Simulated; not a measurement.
# SiCF+ (triplet): correlated methods under varied settings

Aim: run SiCF+ (triplet) at one geometry under a spread of methods and options, and see what each costs and gives.

Program: an electronic-structure code, Gaussian basis. Level of theory: the settings change from run to run. These are calculated values, not measurements.

23 further runs of the same task are left out: 4 for a known fault of the program, 6 that didn't finish, 13 set aside as unsound or not needed.

**1. What is computed**

The geometry is a PBE0/def2-TZVP stationary point (not a proven minimum) of the parent state, kept for this charge and spin.

3 atoms, charge 1, spin multiplicity 3.

Atoms are counted from 1 here; the program's logs count them from 0.

Bond lengths: F1–C2 1.276 Å, C2–Si3 1.687 Å. Angles: F1–C2–Si3 180.0°.

**2. MP2 on UHF/cc-pVDZ**

in.yaml reads:

```yaml
crystal:
  periodic: [false, false, false]
  atoms:
    - {symbol: F, position_ang: [0.000000, 0.000000, -1.413044]}
    - {symbol: C, position_ang: [0.000000, 0.000000, -0.136834]}
    - {symbol: Si, position_ang: [0.000000, 0.000000, 1.549877]}
basis:
  gaussian: {orbitals: cc-pVDZ}
total_charge: 1
magnetization: {spin_polarized: true, initial_magnetization: 2}
correlation: {method: mp2, electrons: outside_noble_gas}
accuracy: high
```

On the command line:

```
$ dft run in.yaml --threads 1 --pin off --events-out ev --progress --plain --max-ram 2393MiB
```

The program printed:

```text
Functional definition: HF
  name "HF"
  cite "Fock, Z. Phys. 61, 126 (1930) doi:10.1007/BF01340294"
  parent pbe
  exchange = exact_x
  correlation = 0
885 factors; integrals over basis functions are off by at most 3.5e-9 eV
mean field evaluation 1: about -11582.5318 eV, gradient 3.2e1 eV
mean field evaluation 2: about -11582.5411 eV, gradient 3.2e1 eV
mean field evaluation 4: about -11587.0935 eV, gradient 3.1e0 eV
mean field evaluation 8: about -11587.2152 eV, gradient 2.5e-1 eV
mean field evaluation 16: about -11586.9355 eV, gradient 1.8e0 eV
mean field evaluation 32: about -11584.8440 eV, gradient 1.1e-7 eV
mean field -11587.21643185 eV, -425.8223497732 hartree, gradient 1.9e-8 eV, S^2 2.025050; 4 other end points of the search recorded, 0 dependent functions left out
7 core orbitals not correlated: weight in the atoms' cores, before any rotation towards them, 1.000 or more for the frozen orbitals, at most 0.000 for the correlated occupied ones
reference -11587.21643185 eV, -425.8223497732 hartree; 8, 6 occupied and 31, 33 virtual orbitals, 885 factors
second order -8.98617868 eV of doubles, -0.00000000 eV of singles
Total energy: -11596.20261053 eV, -426.1525857485 hartree
```

It took 0.9 s on 1 thread of Arm Neoverse V2, shared host.

From the report: ⟨S²⟩ of the determinant 2.025 (pure triplet: 2.00).

**3. CASSCF(10,6)/def2-SVP**

in.yaml reads:

```yaml
crystal:
  periodic: [false, false, false]
  atoms:
    - {symbol: F, position_ang: [0.000000, 0.000000, -1.413044]}
    - {symbol: C, position_ang: [0.000000, 0.000000, -0.136834]}
    - {symbol: Si, position_ang: [0.000000, 0.000000, 1.549877]}
basis:
  gaussian: {orbitals: def2-SVP}
total_charge: 1
magnetization: {spin_polarized: false, initial_magnetization: 2}
hamiltonian: {pseudopotentials: {relativity: scalar}}
correlation: {active_space: {window: {electrons: 10, orbitals: 6}}}
```

Launched as before.

The program printed:

```text
Functional definition: HF
  name "HF"
  cite "Fock, Z. Phys. 61, 126 (1930) doi:10.1007/BF01340294"
  parent pbe
  exchange = exact_x
  correlation = 0
440 factors; integrals over basis functions are off by at most 1.3e-3 eV
mean field evaluation 1: about -11593.9969 eV, gradient 4.5e1 eV
mean field evaluation 2: about -11594.0579 eV, gradient 4.5e1 eV
mean field evaluation 4: about -11598.4608 eV, gradient 5.2e0 eV
mean field evaluation 8: about -11598.6073 eV, gradient 9.6e-1 eV
mean field evaluation 16: about -11593.3216 eV, gradient 2.1e1 eV
mean field evaluation 32: about -11598.5978 eV, gradient 7.1e-1 eV
mean field -11598.61204390 eV, -426.2411307917 hartree, gradient 9.0e-6 eV, S^2 2.000000; 5 other end points of the search recorded, 0 dependent functions left out
reference -11598.61204390 eV, -426.2411307917 hartree; 15, 13 occupied and 31, 33 virtual orbitals, 440 factors
state -11598.64094008 eV, -426.2421927067 hartree
Total energy: -11598.64094008 eV, -426.2421927067 hartree
Relativity: scalar
```

Wall time 1.1 s (1 thread of Arm Neoverse V2, shared host).

From the report: 36 determinants; active occupations 2.00, 2.00, 2.00, 2.00, 1.00, 1.00.

**4. NEVPT2(4,3)/def2-SVP**

Changes to in.yaml since step 3:

```diff
@@ -10,3 +10,4 @@
 magnetization: {spin_polarized: false, initial_magnetization: 2}
-hamiltonian: {pseudopotentials: {relativity: scalar}}
-correlation: {active_space: {window: {electrons: 10, orbitals: 6}}}
+correlation: {method: sc_nevpt2, electrons: outside_noble_gas, active_space: {window: {electrons: 4, orbitals: 3}, states: [{multiplicity: 3, weights: [0.5, 1]}], root: 0}}
+scf: {lower_state_search: full}
+output: {forces: true}
```

Launched as before.

The program printed (excerpt; [...] marks lines left out):

```text
Functional definition: HF
  name "HF"
  cite "Fock, Z. Phys. 61, 126 (1930) doi:10.1007/BF01340294"
  parent pbe
[...]
727 factors; integrals over basis functions are off by at most 2.6e-7 eV
[...]
mean field -11581.16839923 eV, -425.6000886738 hartree, gradient 9.0e-6 eV, S^2 2.000000; 11 other end points of the search recorded, 0 dependent functions left out
reference -11581.16839923 eV, -425.6000886738 hartree; 15, 13 occupied and 31, 33 virtual orbitals, 727 factors
state -11580.47452462 eV, -425.5745892520 hartree
state -11578.29075312 eV, -425.4943371299 hartree
state -11580.47452462 eV, -425.5745892520 hartree; corrected -11590.22006419 eV, -425.9327312256 hartree
state -11578.29075312 eV, -425.4943371299 hartree; corrected -11588.08326126 eV, -425.8542051662 hartree
[...]
Total energy: -11590.22006419 eV, -425.9327312256 hartree
Atom 0 at     0.000000     0.000000    -1.413044 Å, force    -0.000000    -0.000000     2.527388 eV/Å
Atom 1 at     0.000000     0.000000    -0.136834 Å, force    -0.000000     0.000000    -5.896348 eV/Å
Atom 2 at     0.000000     0.000000     1.549877 Å, force     0.000000    -0.000000     3.368959 eV/Å
Dipole moment:     0.000000     0.000000     0.557435 e Å
```

It took 2.4 s on 1 thread of Arm Neoverse V2, shared host.

From the report: 5 determinants; active occupations (of the averaged states) 1.67, 1.33, 1.00.

**5. NEVPT2(6,5)/STO-3G**

in.yaml reads:

```yaml
crystal:
  periodic: [false, false, false]
  atoms:
    - {symbol: F, position_ang: [0.000000, 0.000000, -1.413044]}
    - {symbol: C, position_ang: [0.000000, 0.000000, -0.136834]}
    - {symbol: Si, position_ang: [0.000000, 0.000000, 1.549877]}
basis:
  gaussian: {orbitals: STO-3G}
total_charge: 1
magnetization: {spin_polarized: false, initial_magnetization: 2}
correlation: {method: sc_nevpt2, electrons: outside_noble_gas, active_space: {window: {electrons: 6, orbitals: 5}, states: [{multiplicity: 3, weights: [1, 1, 0.5, 1]}, {multiplicity: 5, weights: [1]}]}}
```

The command is unchanged.

The program printed (excerpt; [...] marks lines left out):

```text
Functional definition: HF
  name "HF"
  cite "Fock, Z. Phys. 61, 126 (1930) doi:10.1007/BF01340294"
  parent pbe
[...]
321 factors; integrals over basis functions are off by at most 4.6e-8 eV
[...]
mean field -11448.39914247 eV, -420.7209084821 hartree, gradient 1.0e-6 eV, S^2 2.000000; 3 other end points of the search recorded, 0 dependent functions left out
reference -11448.39914247 eV, -420.7209084821 hartree; 15, 13 occupied and 4, 6 virtual orbitals, 321 factors
state -11448.59628479 eV, -420.7281533288 hartree
state -11446.50195125 eV, -420.6511879906 hartree
state -11445.31013739 eV, -420.6073896394 hartree
state -11444.00825769 eV, -420.5595464429 hartree
state -11448.59628479 eV, -420.7281533288 hartree; corrected -11450.99749803 eV, -420.8163962877 hartree
state -11446.50195125 eV, -420.6511879906 hartree; corrected -11449.01006316 eV, -420.7433594033 hartree
state -11445.31013739 eV, -420.6073896394 hartree; corrected -11448.82578652 eV, -420.7365873619 hartree
state -11444.00825769 eV, -420.5595464429 hartree; corrected -11446.51145273 eV, -420.6515371636 hartree
state -11444.58315939 eV, -420.5806736906 hartree
state -11444.58315939 eV, -420.5806736906 hartree; corrected -11446.64603368 eV, -420.6564829224 hartree
Total energy: -11448.35065352 eV, -420.7191265462 hartree
```

Wall time 0.93 s (1 thread of Arm Neoverse V2, shared host).

From the report: 24 determinants; active occupations (of the averaged states) 1.99, 1.44, 1.16, 0.89, 0.52.

**6. CISD/6-31G**

in.yaml reads:

```yaml
crystal:
  periodic: [false, false, false]
  atoms:
    - {symbol: F, position_ang: [0.000000, 0.000000, -1.413044]}
    - {symbol: C, position_ang: [0.000000, 0.000000, -0.136834]}
    - {symbol: Si, position_ang: [0.000000, 0.000000, 1.549877]}
basis:
  gaussian: {orbitals: 6-31G}
total_charge: 1
magnetization: {spin_polarized: false, initial_magnetization: 2}
correlation: {active_space: {ras: {orbitals: [6, 2, 16], electrons: 14, max_holes: 2, max_particles: 2}, fixed_orbitals: true}}
scf: {lower_state_search: light}
```

The command is unchanged.

The program printed:

```text
Functional definition: HF
  name "HF"
  cite "Fock, Z. Phys. 61, 126 (1930) doi:10.1007/BF01340294"
  parent pbe
  exchange = exact_x
  correlation = 0
342 factors; integrals over basis functions are off by at most 1.7e-4 eV
mean field evaluation 1: about -11579.6244 eV, gradient 4.4e1 eV
mean field evaluation 2: about -11579.8146 eV, gradient 4.4e1 eV
mean field evaluation 4: about -11583.8896 eV, gradient 4.9e0 eV
mean field evaluation 8: about -11584.0526 eV, gradient 1.2e0 eV
mean field evaluation 16: about -11584.0590 eV, gradient 1.7e-6 eV
mean field evaluation 32: about -11581.6752 eV, gradient 1.2e0 eV
mean field -11584.05899117 eV, -425.7063159682 hartree, gradient 1.7e-6 eV, S^2 2.000000; 5 other end points of the search recorded, 0 dependent functions left out
reference -11584.05899117 eV, -425.7063159682 hartree; 15, 13 occupied and 16, 18 virtual orbitals, 342 factors
state -11590.08900479 eV, -425.9279148815 hartree
Total energy: -11590.08900479 eV, -425.9279148815 hartree
```

Wall time 2 s (1 thread of Arm Neoverse V2, shared host).

From the report: 21,016 determinants.

**7. CCSD on ROHF/6-31G**

Changes to in.yaml since step 6:

```diff
@@ -10,3 +10,2 @@
 magnetization: {spin_polarized: false, initial_magnetization: 2}
-correlation: {active_space: {ras: {orbitals: [6, 2, 16], electrons: 14, max_holes: 2, max_particles: 2}, fixed_orbitals: true}}
-scf: {lower_state_search: light}
+correlation: {method: ccsd, electrons: valence}
```

Launched as before.

The program printed (excerpt; [...] marks lines left out):

```text
Functional definition: HF
  name "HF"
  cite "Fock, Z. Phys. 61, 126 (1930) doi:10.1007/BF01340294"
  parent pbe
[...]
342 factors; integrals over basis functions are off by at most 1.7e-4 eV
[...]
mean field -11584.05899117 eV, -425.7063159682 hartree, gradient 1.7e-6 eV, S^2 2.000000; 5 other end points of the search recorded, 0 dependent functions left out
[...]
determinant -11584.05899117 eV, -425.7063159682 hartree, with singles and doubles -11590.61839129 eV, -425.9473694767 hartree
determinant -11581.63569052 eV, -425.6172613121 hartree, with singles and doubles -11588.88997467 eV, -425.8838513375 hartree
7 core orbitals not correlated: weight in the atoms' cores, before any rotation towards them, 1.000 or more for the frozen orbitals, at most 0.000 for the correlated occupied ones
reference -11584.05899117 eV, -425.7063159682 hartree; 8, 6 occupied and 16, 18 virtual orbitals, 342 factors
second order -5.91285137 eV of doubles, -0.08651003 eV of singles
cycle   1  -6.55956761 eV  change   -1.7e-4 eV  update   1.2e-3
[...]
cycle   7  -6.56039665 eV  change   -1.1e-5 eV  update   2.9e-6
Total energy: -11590.61938781 eV, -425.9474060981 hartree
```

Wall time 0.96 s (1 thread of Arm Neoverse V2, shared host).

From the report: correlation -6.5604 eV; T1 0.032; largest double amplitude 0.08.

**8. CCSDT(Q)/B on ROHF/STO-3G**

Changes to in.yaml since step 7:

```diff
@@ -7,5 +7,6 @@
 basis:
-  gaussian: {orbitals: 6-31G}
+  gaussian: {orbitals: STO-3G}
 total_charge: 1
 magnetization: {spin_polarized: false, initial_magnetization: 2}
-correlation: {method: ccsd, electrons: valence}
+hamiltonian: {pseudopotentials: {relativity: scalar}}
+correlation: {method: ccsdt_q_b, electrons: outside_noble_gas}
```

Launched as before.

The program printed (excerpt; [...] marks lines left out):

```text
Functional definition: HF
  name "HF"
  cite "Fock, Z. Phys. 61, 126 (1930) doi:10.1007/BF01340294"
  parent pbe
[...]
321 factors; integrals over basis functions are off by at most 2.9e-8 eV
[...]
mean field -11463.12028060 eV, -421.2619003300 hartree, gradient 1.1e-6 eV, S^2 2.000000; 3 other end points of the search recorded, 0 dependent functions left out
determinant -11463.12028060 eV, -421.2619003300 hartree, with singles and doubles -11466.56437622 eV, -421.3884685098 hartree
determinant -11459.81930307 eV, -421.1405916434 hartree, with singles and doubles -11464.37107073 eV, -421.3078660194 hartree
7 core orbitals not correlated: weight in the atoms' cores, before any rotation towards them, 1.000 or more for the frozen orbitals, at most 0.000 for the correlated occupied ones
reference -11463.12028060 eV, -421.2619003300 hartree; 8, 6 occupied and 4, 6 virtual orbitals, 321 factors
second order -2.59300579 eV of doubles, -0.06395158 eV of singles
cycle   1  -3.01390761 eV  change   -3.5e-1 eV  update   1.3e-1
[...]
cycle  18  -3.71171825 eV  change   -2.7e-7 eV  update   6.8e-7
perturbative correction 0.00127595 eV, 0.0000468903 hartree
Total energy: -11466.83072290 eV, -421.3982565696 hartree
Relativity: scalar
```

It took 3.2 s on 1 thread of Arm Neoverse V2, shared host.

From the report: correlation -3.7104 eV; T1 0.035; largest double amplitude 0.13.

**9. BCCD(T) on UHF/6-31G***

in.yaml reads:

```yaml
crystal:
  periodic: [false, false, false]
  atoms:
    - {symbol: F, position_ang: [0.000000, 0.000000, -1.413044]}
    - {symbol: C, position_ang: [0.000000, 0.000000, -0.136834]}
    - {symbol: Si, position_ang: [0.000000, 0.000000, 1.549877]}
basis:
  gaussian: {orbitals: "6-31G*"}
total_charge: 1
magnetization: {spin_polarized: true, initial_magnetization: 2}
correlation: {method: bccd_t, electrons: valence}
output: {forces: true}
```

The command is unchanged.

The program printed (excerpt; [...] marks lines left out):

```text
Functional definition: HF
  name "HF"
  cite "Fock, Z. Phys. 61, 126 (1930) doi:10.1007/BF01340294"
  parent pbe
[...]
434 factors; integrals over basis functions are off by at most 1.4e-3 eV
[...]
mean field -11586.56111044 eV, -425.7982671553 hartree, gradient 2.0e-6 eV, S^2 2.025476; 6 other end points of the search recorded, 0 dependent functions left out
determinant -11586.56111044 eV, -425.7982671553 hartree, with singles and doubles -11595.84012488 eV, -426.1392646467 hartree
determinant -11584.23155283 eV, -425.7126574925 hartree, with singles and doubles -11593.51253132 eV, -426.0537271611 hartree
7 core orbitals not correlated: weight in the atoms' cores, before any rotation towards them, 1.000 or more for the frozen orbitals, at most 0.000 for the correlated occupied ones
reference -11586.56111044 eV, -425.7982671553 hartree; 8, 6 occupied and 34, 36 virtual orbitals, 434 factors
second order -8.53827927 eV of doubles, -0.00000000 eV of singles
cycle   1  -9.22833055 eV  change    5.1e-2 eV  update   2.0e-2
[...]
cycle  12  -9.22344669 eV  change   -1.4e-7 eV  update   5.1e-7
perturbative correction -0.37083026 eV, -0.0136277607 hartree
[...]
Total energy: -11596.15538739 eV, -426.1508503302 hartree
Atom 0 at     0.000000     0.000000    -1.413044 Å, force    -0.000000     0.000000     1.298545 eV/Å
Atom 1 at     0.000000     0.000000    -0.136834 Å, force    -0.000000    -0.000000    -4.739319 eV/Å
Atom 2 at     0.000000     0.000000     1.549877 Å, force     0.000000    -0.000000     3.440774 eV/Å
Dipole moment:     0.000000     0.000000     0.540967 e Å
```

It took 8.5 s on 1 thread of Arm Neoverse V2, shared host.

From the report: ⟨S²⟩ of the determinant 2.025 (pure triplet: 2.00); correlation -9.5943 eV; largest double amplitude 0.07.

**10. CCSD on ROHF/cc-pVDZ**

in.yaml reads:

```yaml
crystal:
  periodic: [false, false, false]
  atoms:
    - {symbol: F, position_ang: [0.000000, 0.000000, -1.413044]}
    - {symbol: C, position_ang: [0.000000, 0.000000, -0.136834]}
    - {symbol: Si, position_ang: [0.000000, 0.000000, 1.549877]}
basis:
  gaussian: {orbitals: cc-pVDZ}
total_charge: 1
magnetization: {spin_polarized: false, initial_magnetization: 2}
correlation: {method: ccsd, electrons: all, diis_vectors: 1}
```

Same command.

The program printed (excerpt; [...] marks lines left out):

```text
Functional definition: HF
  name "HF"
  cite "Fock, Z. Phys. 61, 126 (1930) doi:10.1007/BF01340294"
  parent pbe
[...]
445 factors; integrals over basis functions are off by at most 9.3e-4 eV
[...]
mean field -11587.04373194 eV, -425.8160031684 hartree, gradient 2.7e-6 eV, S^2 2.000000; 5 other end points of the search recorded, 0 dependent functions left out
[...]
determinant -11587.04373194 eV, -425.8160031684 hartree, with singles and doubles -11597.26098286 eV, -426.1914802141 hartree
determinant -11584.34701952 eV, -425.7169008150 hartree, with singles and doubles -11594.98248357 eV, -426.1077469098 hartree
reference -11587.04373194 eV, -425.8160031684 hartree; 15, 13 occupied and 31, 33 virtual orbitals, 445 factors
second order -9.37698175 eV of doubles, -0.08896334 eV of singles
cycle   1  -10.21798283 eV  change   -7.3e-4 eV  update   1.4e-3
[...]
cycle  12  -10.21896433 eV  change   -5.0e-6 eV  update   9.6e-6
Total energy: -11597.26269627 eV, -426.1915431809 hartree
```

Run time: 4.4 s. Hardware: 1 thread of Arm Neoverse V2, shared host.

From the report: correlation -10.2190 eV; T1 0.021; largest double amplitude 0.07.

**11. The runs in one table**

Where basis and cores are those of an earlier UCCSDT(Q)/cc-pVDZ run (-11597.3690 eV), and the state is the same kind, the miss against it is given.

```tsv
level	correlated	functions	energy (eV)	from UCCSDT(Q) (meV)	time
MP2 on UHF/cc-pVDZ	outside noble gas	46	-11596.2026	1166.4	0.9 s
CASSCF(10,6)/def2-SVP (relativity set)		46	-11598.6409		1.1 s
NEVPT2(4,3)/def2-SVP (lowest root of an average)	outside noble gas	46	-11590.2201		2.4 s
NEVPT2(6,5)/STO-3G (mean of several states)	outside noble gas	19	-11448.3507		0.93 s
CISD/6-31G	valence	31	-11590.0890		2 s
CCSD on ROHF/6-31G	valence	31	-11590.6194		0.96 s
CCSDT(Q)/B on ROHF/STO-3G (relativity set)	outside noble gas	19	-11466.8307		3.2 s
BCCD(T) on UHF/6-31G*	valence	49	-11596.1554		8.5 s
CCSD on ROHF/cc-pVDZ	all	46	-11597.2627		4.4 s
```

**12. What came out**

```
quantity                         value
    runs                             9
quickest     MP2 on UHF/cc-pVDZ, 0.9 s
 slowest  BCCD(T) on UHF/6-31G*, 8.5 s
```

Total energies in different bases, with other cores or another treatment of relativity can't be set against each other. BCCD(T) on UHF/6-31G* took 9 times as long as MP2 on UHF/cc-pVDZ; the jobs differ in more than the method.
